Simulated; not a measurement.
Fe (bcc (W type), Im-3m) is relaxed with PBEsol in a plane-wave PAW code. What lattice parameters of the conventional cell result?

a = 2.786 Å.

Measured, for comparison: a (Å) 2.853 [static lattice; 0 K; as given in Daniel Mejia-Rodriguez, S. B. Trickey, Physical review. B. (2018), arXiv:1807.09216] against 2.786. The calculation is for a static lattice.

Symmetry was held in the PBEsol relaxation. Magnetic state: ferromagnetic, chosen from 3 collinear starts compared on coarse meshes (ties went to the first, and starts can fall back to one state), not a proven ground state. Textbook magnetic order: ferromagnetic.

Potentials: the later of the program's two PAW sets.
